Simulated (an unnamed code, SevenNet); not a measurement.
For zinc-blende ZnTe, the machine-learned potential SevenNet-l3i5 (trained on PBE and PBE+U data) gives:

- lattice constant a = 6.186 Å
- formation enthalpy = -0.486 eV/atom

What does r²SCANh (unnamed code, plane waves, PAW) give for the same quantities?


- lattice constant a: 6.111 Å (shrinks by 1.2 %)
- formation enthalpy: -0.619 eV/atom (moves by -0.133 eV/atom)

For comparison: lattice constant a 6.104 Å (measured, room temperature, no zero-point or thermal correction, our sources range from 6.089 to 6.104; as tabulated in Albrecht et al. (1997), arXiv:cond-mat/9706128); formation enthalpy -0.61 eV/atom (measured, 298 K, not corrected to a static lattice; as tabulated in Zhang et al. (2018), doi:10.1038/s41524-018-0065-z).

Changes are worked out from the printed values.

Unless a cell is named, each level is at its own relaxed cell (SevenNet-l3i5 29.58, r²SCANh 28.53 Å³/atom).

Levels without +SOC leave out spin–orbit coupling, which shifts energies and cells of such heavy elements.

The unnamed code's density-functional and Hartree–Fock values are scalar-relativistic unless marked +SOC, with PAW data made under PBE.
